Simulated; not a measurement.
**Property card for CoSi₂**

CoSi₂:
```cif
data_Co4Si8
_chemical_formula_sum 'Co4 Si8'
_space_group_name_H-M_alt 'Fm-3m'
_space_group_IT_number 225
_space_group_name_Hall '-F 4 2 3'
_cell_length_a 5.31495
_cell_length_b 5.31495
_cell_length_c 5.31495
_cell_angle_alpha 90.000
_cell_angle_beta 90.000
_cell_angle_gamma 90.000
loop_
_atom_site_label
_atom_site_type_symbol
_atom_site_symmetry_multiplicity
_atom_site_Wyckoff_symbol
_atom_site_fract_x
_atom_site_fract_y
_atom_site_fract_z
_atom_site_occupancy
Co1 Co 4 a 0.00000 0.00000 0.00000 1
Si1 Si 8 c 0.25000 0.25000 0.25000 1
```
(The calculation used a cell of 3 atoms; values per cell refer to that cell.)

Space group Fm-3m (No. 225), fluorite or antifluorite type; conventional cell a = b = c = 5.315 Å, α = β = γ = 90.00°.

Method: plane-wave PAW r²SCAN. Structure relaxed to zero pressure with the same functional. Other levels are named where they apply.

### Cell and energy

```
Item                                                           Value
-----------------------------------------------------  -------------
Volume per atom                                             12.51 Å³
Density                                                   5.09 g/cm³
Formation energy from the elements (no fitted shifts)  -0.40 eV/atom
```

### Electronic structure

```
Quantity                                                                    Result
------------------------------------  --------------------------------------------
Electronic character                                             metallic (no gap)
Density of states at the Fermi level  0.32 states/eV per atom (mean over ±0.08 eV)
```

### Magnetism

```
Property                                           Value
--------------  ----------------------------------------
Magnetic order  non-magnetic (starting moments vanished)
```

### Mechanics

```
Quantity                              Value
----------------------------------  -------
Bulk modulus (Birch–Murnaghan fit)  196 GPa
Pressure derivative B′                  4.5
```

### Charges

```
Quantity                     Result
-------------  --------------------
Bader charges  Co -1.13, Si +0.57 e
```

Measured values beside these (the calculation is for a static lattice, so differences also hold thermal and zero-point effects unless the basis says static lattice):

| quantity | measured | r²SCAN | basis and source |
|---|---|---|---|
| a (Å) | 5.365 | 5.315 | room temperature; as given in Ganesh Hegde, R. Chris Bowen, Applied Physics Letters (2014), arXiv:1405.1317 |
| ΔH_f (eV/atom) | -0.36 | -0.40 | room temperature; 298 K; as given in Amanda Wang, Ryan Kingsbury, Matthew McDermott et al., Scientific Reports (2021), doi:10.1038/s41598-021-94550-5 |

The cell was relaxed with r²SCAN under the symmetry of its start. The workflow began spin-polarised and lost its moments. The references are the lowest solids computed at this level, not always the standard phases.

Potentials: the later of the program's two PAW sets.
